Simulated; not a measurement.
# C₃H₅FO: a spread of methods and bases

Aim: run C₃H₅FO under a spread of inputs, and see what each costs and gives.

The runs use an electronic-structure code, Gaussian basis; the settings change from run to run.

## 1. The molecule

The structure was relaxed beforehand with PBE0-D4 in a triple-zeta def2 set.

SMILES `C/C=C(\O)F`, 10 atoms, charge 0, spin multiplicity 1.

Atoms are counted from 1 here; the program's logs count them from 0.

Bond lengths: C1–C2 1.490 Å, C1–H6 1.094 Å, C1–H7 1.090 Å, C1–H8 1.094 Å, C2–C3 1.321 Å, C2–H9 1.083 Å, C3–O4 1.339 Å, C3–F5 1.341 Å, O4–H10 0.963 Å. Angles: C2–C1–H6 111.1°, C2–C1–H7 111.3°, C2–C1–H8 111.4°, H6–C1–H7 108.0°, H6–C1–H8 107.0°, H7–C1–H8 107.8°, C1–C2–C3 123.8°, C1–C2–H9 119.9°, C3–C2–H9 116.2°, C2–C3–O4 126.5°, C2–C3–F5 121.9°, O4–C3–F5 111.6°, C3–O4–H10 108.7°.

Geometry (Å):

```xyz
10

C    -1.14262   -0.79381    0.09732
C    -0.20044    0.23478    0.62120
C     0.90256    0.60827   -0.00310
O     1.37481    0.10883   -1.15209
F     1.71152    1.55587    0.49299
H    -2.15817   -0.39457    0.01932
H    -0.83969   -1.14137   -0.89066
H    -1.19073   -1.66448    0.75869
H    -0.39671    0.71246    1.57262
H     2.02246    0.72281   -1.51318
```

## 2. B97M-V/cc-pVTZ

Set apart from the defaults: coordinates scaled by 1.05.

in.yaml reads:

```yaml
crystal:
  periodic: [false, false, false]
  atoms:
    - {symbol: C, position_ang: [-1.199747, -0.833497, 0.102186]}
    - {symbol: C, position_ang: [-0.210463, 0.246518, 0.652257]}
    - {symbol: C, position_ang: [0.947692, 0.638682, -0.003252]}
    - {symbol: O, position_ang: [1.443556, 0.114273, -1.209693]}
    - {symbol: F, position_ang: [1.797098, 1.633667, 0.517641]}
    - {symbol: H, position_ang: [-2.266082, -0.414294, 0.020288]}
    - {symbol: H, position_ang: [-0.881677, -1.198437, -0.935196]}
    - {symbol: H, position_ang: [-1.250264, -1.747707, 0.796621]}
    - {symbol: H, position_ang: [-0.416545, 0.748079, 1.651245]}
    - {symbol: H, position_ang: [2.123583, 0.758954, -1.588842]}
basis:
  gaussian: {orbitals: cc-pVTZ}
hamiltonian: {xc: {name: B97M-V}}
output: {forces: true}
```

The run is started by

```console
$ dft run in.yaml --threads 4 --pin off --events-out ev --progress --plain --max-ram 10444MiB
```

What it wrote:

```text
Functional definition: B97M-V
  name "B97M-V"
  cite "Mardirossian & Head-Gordon, J. Chem. Phys. 142, 074111 (2015) doi:10.1063/1.4907719"
  cite "Becke, J. Chem. Phys. 107, 8554 (1997) doi:10.1063/1.475007"
  cite "Vydrov & Van Voorhis, J. Chem. Phys. 133, 244103 (2010) doi:10.1063/1.3521275"
  # Of w^i u^j: cxij and so on, Table III.
  parameter cx00 = 1.000
  parameter cx01 = 1.308
  parameter cx02 = 1.901
  parameter cx10 = 0.416
  parameter cx11 = 3.070
  parameter css00 = 1.000
  parameter css02 = -1.855
  parameter css10 = -5.668
  parameter css32 = -20.497
  parameter css42 = -20.364
  parameter cos00 = 1.000
  parameter cos01 = 1.573
  parameter cos03 = -6.298
  parameter cos10 = 2.535
  parameter cos32 = -6.427
  parameter b = 6.0
  parameter c = 0.01
  gx(w, u) = cx00 + cx01*u + cx02*u^2 + (cx10 + cx11*u)*w
  gss(w, u) = css00 + css02*u^2 + css10*w + (css32*w^3 + css42*w^4)*u^2
  gos(w, u) = cos00 + cos01*u + cos03*u^3 + cos10*w + cos32*w^3*u^2
  exchange = spin_sum(e_x_unif_s*gx(b97_w, b97_u_x))
  correlation = spin_sum(e_c_pw_mod_same_spin*gss(b97_w, b97_u_same))
      + integral(e_c_pw_mod_opposite_spin*gos(b97_w_opposite, b97_u_opposite)) + vv10(b, c)
1105 factors; their error is unknown
mean field evaluation 1: about -7948.2701 eV, gradient 6.3e1 eV
mean field evaluation 2: about -7935.1447 eV, gradient 9.4e1 eV
mean field evaluation 4: about -7956.5206 eV, gradient 6.6e0 eV
mean field evaluation 8: about -7956.6172 eV, gradient 3.4e-1 eV
mean field evaluation 16: about -7956.5829 eV, gradient 7.2e-3 eV
mean field -7956.58291865 eV, -292.3990290948 hartree, gradient 7.2e-5 eV, S^2 0.000000; 0 other end points of the search recorded, 0 dependent functions left out
the calculation of the forces begins
reference -7956.58297005 eV, -292.3990309837 hartree; 20, 20 occupied and 200, 200 virtual orbitals, 1105 factors
Total energy: -7956.58297005 eV, -292.3990309837 hartree
Atom 0 at    -1.199747    -0.833497     0.102186 Å, force     0.142422     0.065349    -0.057841 eV/Å
Atom 1 at    -0.210463     0.246518     0.652257 Å, force     1.394904     0.467051    -0.756778 eV/Å
Atom 2 at     0.947692     0.638682    -0.003252 Å, force    -0.686719    -0.283329     0.254068 eV/Å
Atom 3 at     1.443556     0.114273    -1.209693 Å, force     0.447741     2.108248     1.370466 eV/Å
Atom 4 at     1.797098     1.633667     0.517641 Å, force    -1.498628    -1.778029    -0.945490 eV/Å
Atom 5 at    -2.266082    -0.414294     0.020288 Å, force     1.675224    -0.594100     0.148399 eV/Å
Atom 6 at    -0.881677    -1.198437    -0.935196 Å, force    -0.446259     0.616983     1.634589 eV/Å
Atom 7 at    -1.250264    -1.747707     0.796621 Å, force     0.118757     1.441351    -1.039519 eV/Å
Atom 8 at    -0.416545     0.748079     1.651245 Å, force     0.382411    -0.820498    -1.668172 eV/Å
Atom 9 at     2.123583     0.758954    -1.588842 Å, force    -1.529853    -1.223026     1.060279 eV/Å
Dipole moment:     0.007860     0.022856    -0.160996 e Å
```

Run time: 2.9 s. Hardware: 4 threads of Intel Xeon 6975P-C, shared host.

Largest force 2.554 eV/Å, dipole 0.78 D.

## 3. r2SCAN0/def2-mTZVPP

Options: a grid of angular degree 11, D3(BJ) with three-body dispersion, the search for lower states set to light.

in.yaml reads:

```yaml
crystal:
  periodic: [false, false, false]
  atoms:
    - {symbol: C, position_ang: [-1.142616, -0.793807, 0.097320]}
    - {symbol: C, position_ang: [-0.200441, 0.234780, 0.621197]}
    - {symbol: C, position_ang: [0.902564, 0.608269, -0.003097]}
    - {symbol: O, position_ang: [1.374815, 0.108832, -1.152088]}
    - {symbol: F, position_ang: [1.711521, 1.555874, 0.492991]}
    - {symbol: H, position_ang: [-2.158174, -0.394566, 0.019322]}
    - {symbol: H, position_ang: [-0.839692, -1.141369, -0.890663]}
    - {symbol: H, position_ang: [-1.190728, -1.664483, 0.758687]}
    - {symbol: H, position_ang: [-0.396709, 0.712456, 1.572615]}
    - {symbol: H, position_ang: [2.022460, 0.722813, -1.513183]}
basis:
  gaussian: {orbitals: def2-mTZVPP, final_grid: {core_spheres: 5, valence_spheres: 4, degree: 11}}
hamiltonian: {xc: {name: r2SCAN0}, dispersion: d3bjatm}
scf: {lower_state_search: light}
```

Launched as before.

What it wrote:

```text
Functional definition: r2SCAN0
  name "r2SCAN0"
  cite "Bursch, Neugebauer, Ehlert & Grimme, J. Chem. Phys. 156, 134105 (2022) doi:10.1063/5.0086040"
  cite "Furness, Kaplan, Ning, Perdew & Sun, J. Phys. Chem. Lett. 11, 8208 (2020) doi:10.1021/acs.jpclett.0c02405"
  cite "Furness, Kaplan, Ning, Perdew & Sun, J. Phys. Chem. Lett. 11, 9248 (2020) doi:10.1021/acs.jpclett.0c03077"
  parent r2scan
  parameter a = 0.25
  parameter k0 = 0.174
  parameter k1 = 0.065
  parameter a1 = 4.9479
  exchange = (1 - a)*r2scan_x(k0 = k0, k1 = k1, a1 = a1) + a*exact_x
  correlation = r2scan_c
1156 factors; their error is unknown
mean field evaluation 1: about -7946.9690 eV, gradient 5.8e1 eV
mean field evaluation 2: about -7944.9132 eV, gradient 6.4e1 eV
mean field evaluation 4: about -7953.7338 eV, gradient 2.7e0 eV
mean field evaluation 8: about -7953.7648 eV, gradient 9.7e-2 eV
mean field evaluation 16: about -7953.7794 eV, gradient 1.3e-4 eV
mean field -7953.77943088 eV, -292.2960028195 hartree, gradient 1.9e-5 eV, S^2 0.000000; 0 other end points of the search recorded, 0 dependent functions left out
reference -7953.77943711 eV, -292.2960030485 hartree; 20, 20 occupied and 110, 110 virtual orbitals, 1156 factors
Total energy: -7953.82869725 eV, -292.2978133252 hartree
```

Run time: 0.55 s. Hardware: 4 threads of Intel Xeon 6975P-C, shared host.

## 4. BLYP/def2-TZVPD

in.yaml: that of step 3 with these lines changed.

```diff
@@ -14,4 +14,4 @@
 basis:
-  gaussian: {orbitals: def2-mTZVPP, final_grid: {core_spheres: 5, valence_spheres: 4, degree: 11}}
-hamiltonian: {xc: {name: r2SCAN0}, dispersion: d3bjatm}
-scf: {lower_state_search: light}
+  gaussian: {orbitals: def2-TZVPD}
+hamiltonian: {xc: {name: BLYP}}
+output: {forces: true}
```

Launched as before.

What it wrote:

```text
Functional definition: BLYP
  name "BLYP"
  cite "Becke, Phys. Rev. A 38, 3098 (1988) doi:10.1103/PhysRevA.38.3098"
  cite "Lee, Yang & Parr, Phys. Rev. B 37, 785 (1988) doi:10.1103/PhysRevB.37.785"
  parameter beta = 0.0042
  parameter a = 0.04918
  parameter b = 0.132
  parameter c = 0.2533
  parameter d = 0.349
  exchange = b88_x(beta = beta)
  correlation = lyp_c(a = a, b = b, c = c, d = d)
1158 factors; their error is unknown
mean field evaluation 1: about -7941.9606 eV, gradient 8.6e1 eV
mean field evaluation 2: about -7903.5580 eV, gradient 1.5e2 eV
mean field evaluation 4: about -7956.7152 eV, gradient 1.8e1 eV
mean field evaluation 8: about -7957.2447 eV, gradient 2.3e-1 eV
mean field evaluation 16: about -7957.2029 eV, gradient 3.5e-4 eV
mean field -7957.20293861 eV, -292.4218144082 hartree, gradient 3.2e-5 eV, S^2 0.000000; 0 other end points of the search recorded, 0 dependent functions left out
the calculation of the forces begins
reference -7957.20332761 eV, -292.4218287034 hartree; 20, 20 occupied and 216, 216 virtual orbitals, 1158 factors
Total energy: -7957.20332761 eV, -292.4218287034 hartree
Atom 0 at    -1.142616    -0.793807     0.097320 Å, force    -0.154916    -0.139578    -0.056301 eV/Å
Atom 1 at    -0.200441     0.234780     0.621197 Å, force    -0.326304    -0.011380     0.343687 eV/Å
Atom 2 at     0.902564     0.608269    -0.003097 Å, force    -0.404097    -0.220537     0.074462 eV/Å
Atom 3 at     1.374815     0.108832    -1.152088 Å, force    -0.033573    -0.741980    -0.666385 eV/Å
Atom 4 at     1.711521     1.555874     0.492991 Å, force     0.765423     0.924146     0.502177 eV/Å
Atom 5 at    -2.158174    -0.394566     0.019322 Å, force    -0.213348     0.044765    -0.017037 eV/Å
Atom 6 at    -0.839692    -1.141369    -0.890663 Å, force     0.016223    -0.083746    -0.165308 eV/Å
Atom 7 at    -1.190728    -1.664483     0.758687 Å, force    -0.039379    -0.183832     0.112793 eV/Å
Atom 8 at    -0.396709     0.712456     1.572615 Å, force    -0.063247     0.061556     0.174609 eV/Å
Atom 9 at     2.022460     0.722813    -1.513183 Å, force     0.453218     0.350585    -0.302697 eV/Å
Dipole moment:     0.025472     0.041814    -0.141506 e Å
```

Wall time 1.4 s (4 threads of Intel Xeon 6975P-C, shared host).

Largest force 1.301 eV/Å, dipole 0.72 D.

## 5. wB97M-V/6-31G

Options: a point charge of 0.50 e beside it.

in.yaml: that of step 4 with these lines changed.

```diff
@@ -14,4 +14,3 @@
 basis:
-  gaussian: {orbitals: def2-TZVPD}
-hamiltonian: {xc: {name: BLYP}}
-output: {forces: true}
+  gaussian: {orbitals: 6-31G, point_charges: [{charge: 0.50, position_ang: [5.220, 0.069, -0.217]}]}
+hamiltonian: {xc: {name: wB97M-V}}
```

Same command.

What it wrote:

```text
Functional definition: wB97M-V
  name "wB97M-V"
  cite "Mardirossian & Head-Gordon, J. Chem. Phys. 144, 214110 (2016) doi:10.1063/1.4952647"
  cite "Becke, J. Chem. Phys. 107, 8554 (1997) doi:10.1063/1.475007"
  cite "Vydrov & Van Voorhis, J. Chem. Phys. 133, 244103 (2010) doi:10.1063/1.3521275"
  # Of w^i u^j: cxij and so on, Table III.
  parameter omega = 0.3/bohr
  parameter cx = 0.15
  parameter cx01 = 1.007
  parameter cx10 = 0.259
  parameter css00 = 0.443
  parameter css04 = -1.437
  parameter css10 = -4.535
  parameter css20 = -3.390
  parameter css43 = 4.278
  parameter cos00 = 1.000
  parameter cos10 = 1.358
  parameter cos20 = 2.924
  parameter cos21 = -8.812
  parameter cos60 = -1.390
  parameter cos61 = 9.142
  parameter b = 6.0
  parameter c = 0.01
  gx(w, u) = 1 - cx + cx01*u + cx10*w
  gss(w, u) = css00 + css04*u^4 + css10*w + css20*w^2 + css43*w^4*u^3
  gos(w, u) = cos00 + cos10*w + (cos20 + cos21*u)*w^2 + (cos60 + cos61*u)*w^6
  exchange = spin_sum(e_x_unif_sr(omega)*gx(b97_w, b97_u_x)) + cx*exact_x_sr(omega) + exact_x_lr(omega)
  correlation = spin_sum(e_c_pw_mod_same_spin*gss(b97_w, b97_u_same))
      + integral(e_c_pw_mod_opposite_spin*gos(b97_w_opposite, b97_u_opposite)) + vv10(b, c)
691 factors; integrals over basis functions are off by at most 2.0e-4 eV
257 factors; integrals over basis functions are off by at most 4.5e-6 eV
mean field evaluation 1: about -7946.3507 eV, gradient 4.3e1 eV
mean field evaluation 2: about -7947.4870 eV, gradient 3.8e1 eV
mean field evaluation 4: about -7950.3046 eV, gradient 1.3e0 eV
mean field evaluation 8: about -7950.4450 eV, gradient 1.5e-1 eV
mean field evaluation 16: about -7950.4450 eV, gradient 7.9e-5 eV
mean field -7950.44503461 eV, -292.1734660167 hartree, gradient 7.9e-5 eV, S^2 0.000000; 0 other end points of the search recorded, 0 dependent functions left out
reference -7950.44506023 eV, -292.1734669583 hartree; 20, 20 occupied and 35, 35 virtual orbitals, 691 factors
Total energy: -7950.44506023 eV, -292.1734669583 hartree
```

It took 1.2 s on 4 threads of Intel Xeon 6975P-C, shared host.

## 6. rPW86-PBE/def2-TZVPP

Options: unrestricted orbitals, coordinates scaled by 1.25, D3(BJ) dispersion, the search for lower states set to full.

in.yaml reads:

```yaml
crystal:
  periodic: [false, false, false]
  atoms:
    - {symbol: C, position_ang: [-1.428270, -0.992259, 0.121650]}
    - {symbol: C, position_ang: [-0.250551, 0.293474, 0.776497]}
    - {symbol: C, position_ang: [1.128205, 0.760336, -0.003871]}
    - {symbol: O, position_ang: [1.718519, 0.136040, -1.440110]}
    - {symbol: F, position_ang: [2.139402, 1.944842, 0.616239]}
    - {symbol: H, position_ang: [-2.697717, -0.493208, 0.024152]}
    - {symbol: H, position_ang: [-1.049615, -1.426711, -1.113328]}
    - {symbol: H, position_ang: [-1.488410, -2.080603, 0.948358]}
    - {symbol: H, position_ang: [-0.495887, 0.890571, 1.965768]}
    - {symbol: H, position_ang: [2.528075, 0.903517, -1.891479]}
basis:
  gaussian: {orbitals: def2-TZVPP}
magnetization: {spin_polarized: true, initial_magnetization: 0}
hamiltonian: {xc: {name: rPW86-PBE}, dispersion: d3bj}
scf: {lower_state_search: full}
```

The command is unchanged.

What it wrote:

```text
Functional definition: rPW86-PBE
  name "rPW86-PBE"
  cite "Murray, Lee & Langreth, J. Chem. Theory Comput. 5, 2754 (2009) doi:10.1021/ct900365q"
  cite "Perdew, Burke & Ernzerhof, Phys. Rev. Lett. 77, 3865 (1996) doi:10.1103/PhysRevLett.77.3865"
  parent pbe
  exchange = rpw86_x
  correlation = pbe_c
1142 factors; their error is unknown
mean field evaluation 1: about -7956.1951 eV, gradient 4.8e1 eV
mean field evaluation 2: about -7877.5128 eV, gradient 1.3e2 eV
mean field evaluation 4: about -7964.9835 eV, gradient 1.5e1 eV
mean field evaluation 8: about -7965.7683 eV, gradient 8.1e-1 eV
mean field evaluation 16: about -7965.7467 eV, gradient 5.5e-4 eV
mean field evaluation 32: about -7965.7105 eV, gradient 6.3e-1 eV
mean field -7965.74673565 eV, -292.7357931579 hartree, gradient 1.9e-5 eV, S^2 0.000000; 3 other end points of the search recorded, 0 dependent functions left out
reference -7965.74684751 eV, -292.7357972690 hartree; 20, 20 occupied and 205, 205 virtual orbitals, 1142 factors
Total energy: -7965.89881989 eV, -292.7413821510 hartree
```

Wall time 4.1 s (4 threads of Intel Xeon 6975P-C, shared host).

⟨S²⟩ 0.000.

## 7. B97/def2-mTZVPP

Options: high accuracy, the search for lower states set to full.

in.yaml reads:

```yaml
crystal:
  periodic: [false, false, false]
  atoms:
    - {symbol: C, position_ang: [-1.142616, -0.793807, 0.097320]}
    - {symbol: C, position_ang: [-0.200441, 0.234780, 0.621197]}
    - {symbol: C, position_ang: [0.902564, 0.608269, -0.003097]}
    - {symbol: O, position_ang: [1.374815, 0.108832, -1.152088]}
    - {symbol: F, position_ang: [1.711521, 1.555874, 0.492991]}
    - {symbol: H, position_ang: [-2.158174, -0.394566, 0.019322]}
    - {symbol: H, position_ang: [-0.839692, -1.141369, -0.890663]}
    - {symbol: H, position_ang: [-1.190728, -1.664483, 0.758687]}
    - {symbol: H, position_ang: [-0.396709, 0.712456, 1.572615]}
    - {symbol: H, position_ang: [2.022460, 0.722813, -1.513183]}
basis:
  gaussian: {orbitals: def2-mTZVPP}
hamiltonian: {xc: {name: B97}}
accuracy: high
scf: {lower_state_search: full}
output: {forces: true}
```

Same command.

What it wrote:

```text
Functional definition: B97
  name "B97"
  cite "Becke, J. Chem. Phys. 107, 8554 (1997) doi:10.1063/1.475007"
  parameter cx = 0.1943
  parameter cx0 = 0.8094
  parameter cx1 = 0.5073
  parameter cx2 = 0.7481
  parameter css0 = 0.1737
  parameter css1 = 2.3487
  parameter css2 = -2.4868
  parameter cos0 = 0.9454
  parameter cos1 = 0.7471
  parameter cos2 = -4.5961
  exchange = spin_sum(e_x_unif_s*poly(b97_u_x, cx0, cx1, cx2)) + cx*exact_x
  correlation = spin_sum(e_c_pw_same_spin*poly(b97_u_same, css0, css1, css2))
      + integral(e_c_pw_opposite_spin*poly(b97_u_opposite, cos0, cos1, cos2))
2813 factors; integrals over basis functions are off by at most 2.6e-8 eV
mean field evaluation 1: about -7947.4068 eV, gradient 6.5e1 eV
mean field evaluation 2: about -7947.6520 eV, gradient 6.5e1 eV
mean field evaluation 4: about -7955.8029 eV, gradient 1.4e1 eV
mean field evaluation 8: about -7956.1801 eV, gradient 1.3e0 eV
mean field evaluation 16: about -7956.1831 eV, gradient 7.8e-5 eV
mean field -7956.18313780 eV, -292.3843374194 hartree, gradient 4.9e-8 eV, S^2 0.000000; 0 other end points of the search recorded, 0 dependent functions left out
the calculation of the forces begins
reference -7956.18313961 eV, -292.3843374861 hartree; 20, 20 occupied and 110, 110 virtual orbitals, 2813 factors
Total energy: -7956.18313961 eV, -292.3843374861 hartree
Atom 0 at    -1.142616    -0.793807     0.097320 Å, force    -0.190615    -0.186252    -0.069063 eV/Å
Atom 1 at    -0.200441     0.234780     0.621197 Å, force    -0.089654     0.091692     0.244965 eV/Å
Atom 2 at     0.902564     0.608269    -0.003097 Å, force    -0.106435    -0.042912     0.029124 eV/Å
Atom 3 at     1.374815     0.108832    -1.152088 Å, force     0.097013    -0.226104    -0.370701 eV/Å
Atom 4 at     1.711521     1.555874     0.492991 Å, force     0.312060     0.380101     0.212477 eV/Å
Atom 5 at    -2.158174    -0.394566     0.019322 Å, force    -0.078421     0.024856    -0.010888 eV/Å
Atom 6 at    -0.839692    -1.141369    -0.890663 Å, force     0.000188    -0.038827    -0.069688 eV/Å
Atom 7 at    -1.190728    -1.664483     0.758687 Å, force    -0.007973    -0.070533     0.044632 eV/Å
Atom 8 at    -0.396709     0.712456     1.572615 Å, force    -0.032259     0.018086     0.063135 eV/Å
Atom 9 at     2.022460     0.722813    -1.513183 Å, force     0.096097     0.049894    -0.073993 eV/Å
Dipole moment:     0.026296     0.042950    -0.146917 e Å
```

Run time: 6.5 s. Hardware: 4 threads of Intel Xeon 6975P-C, shared host; peak memory 0.74 GiB.

Largest force 0.536 eV/Å, dipole 0.75 D.

## 8. BLYP/def2-mTZVP

Set apart from the defaults: finite nuclei, D3(BJ) with three-body dispersion, high accuracy.

in.yaml: that of step 7 with these lines changed.

```diff
@@ -14,6 +14,5 @@
 basis:
-  gaussian: {orbitals: def2-mTZVPP}
-hamiltonian: {xc: {name: B97}}
+  gaussian: {orbitals: def2-mTZVP, nuclear_model: gaussian}
+hamiltonian: {xc: {name: BLYP}, dispersion: d3bjatm}
 accuracy: high
-scf: {lower_state_search: full}
 output: {forces: true}
```

Launched as before.

What it wrote:

```text
Functional definition: BLYP
  name "BLYP"
  cite "Becke, Phys. Rev. A 38, 3098 (1988) doi:10.1103/PhysRevA.38.3098"
  cite "Lee, Yang & Parr, Phys. Rev. B 37, 785 (1988) doi:10.1103/PhysRevB.37.785"
  parameter beta = 0.0042
  parameter a = 0.04918
  parameter b = 0.132
  parameter c = 0.2533
  parameter d = 0.349
  exchange = b88_x(beta = beta)
  correlation = lyp_c(a = a, b = b, c = c, d = d)
2402 factors; integrals over basis functions are off by at most 7.5e-9 eV
mean field evaluation 1: about -7941.5206 eV, gradient 8.5e1 eV
mean field evaluation 2: about -7909.4446 eV, gradient 1.4e2 eV
mean field evaluation 4: about -7956.2106 eV, gradient 1.5e1 eV
mean field evaluation 8: about -7956.6373 eV, gradient 4.1e-1 eV
mean field evaluation 16: about -7956.6289 eV, gradient 6.6e-5 eV
mean field -7956.62890740 eV, -292.4007191503 hartree, gradient 1.9e-8 eV, S^2 0.000000; 0 other end points of the search recorded, 0 dependent functions left out
the calculation of the forces begins
reference -7956.62896295 eV, -292.4007211916 hartree; 20, 20 occupied and 95, 95 virtual orbitals, 2402 factors
Total energy: -7956.96633047 eV, -292.4131192191 hartree
Atom 0 at    -1.142616    -0.793807     0.097320 Å, force    -0.130484    -0.115904    -0.039162 eV/Å
Atom 1 at    -0.200441     0.234780     0.621197 Å, force    -0.335617    -0.020036     0.320973 eV/Å
Atom 2 at     0.902564     0.608269    -0.003097 Å, force    -0.540195    -0.313037     0.089175 eV/Å
Atom 3 at     1.374815     0.108832    -1.152088 Å, force    -0.116794    -0.913326    -0.716423 eV/Å
Atom 4 at     1.711521     1.555874     0.492991 Å, force     0.886650     1.077952     0.592303 eV/Å
Atom 5 at    -2.158174    -0.394566     0.019322 Å, force    -0.211654     0.045867    -0.025579 eV/Å
Atom 6 at    -0.839692    -1.141369    -0.890663 Å, force     0.020862    -0.080831    -0.167216 eV/Å
Atom 7 at    -1.190728    -1.664483     0.758687 Å, force    -0.034742    -0.186009     0.107720 eV/Å
Atom 8 at    -0.396709     0.712456     1.572615 Å, force    -0.085089     0.057967     0.201851 eV/Å
Atom 9 at     2.022460     0.722813    -1.513183 Å, force     0.547063     0.447357    -0.363642 eV/Å
Dipole moment:     0.037213     0.049505    -0.147197 e Å
```

Wall time 2 s (4 threads of Intel Xeon 6975P-C, shared host).

Largest force 1.516 eV/Å, dipole 0.77 D.

(Continued in part 2 of 2.)
